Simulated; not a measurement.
We consider chalcopyrite AgGaS2, described by PBE-D3(BJ) (PAW).

Settings: plane-wave cutoff 520 eV, 8×8×8 k mesh, Fermi–Dirac smearing 0.01 eV, no spin polarisation, scalar-relativistic PAW data made under PBE.

Cell (relaxed at this level):

```cif
data_Ag4Ga4S8
_chemical_formula_sum 'Ga4 Ag4 S8'
_space_group_name_H-M_alt 'I-42d'
_space_group_IT_number 122
_space_group_name_Hall 'I -4 2bw'
_cell_length_a 5.71157
_cell_length_b 5.71157
_cell_length_c 10.43125
_cell_angle_alpha 90.000
_cell_angle_beta 90.000
_cell_angle_gamma 90.000
loop_
_atom_site_label
_atom_site_type_symbol
_atom_site_symmetry_multiplicity
_atom_site_Wyckoff_symbol
_atom_site_fract_x
_atom_site_fract_y
_atom_site_fract_z
_atom_site_occupancy
Ga1 Ga 4 b 0.00000 0.00000 0.50000 1
Ag1 Ag 4 a 0.00000 0.00000 0.00000 1
S1 S 8 d 0.28449 0.25000 0.12500 1
```
(The calculation used a cell of 8 atoms; values per cell refer to that cell.)

### Question
Give the computed bulk modulus, band gap and pressure derivative B′ of the bulk modulus.

### Answer

- bulk modulus = 67.8 GPa
- band gap = 1.04 eV
- pressure derivative B′ of the bulk modulus = 4.7

Measured, for comparison: band gap 2.73 eV (temperature not stated, no zero-point or thermal correction, direct or pseudo-direct at Γ; as tabulated in Ghosh et al. (2024), arXiv:2401.16805); bulk modulus 67 GPa (temperature not stated, no zero-point or thermal correction, our sources range from 60.0 to 72.2; as tabulated in Toher et al. (2017), arXiv:1611.05714). Computed (rounded) less measured: bulk modulus not scored (sources differ).

Note: the bulk modulus comes from volumes at which shape and atoms were relaxed.

Spin–orbit coupling is not included.

Computed values are for the static lattice.

It cost very roughly 28 core-minutes of CPU time.
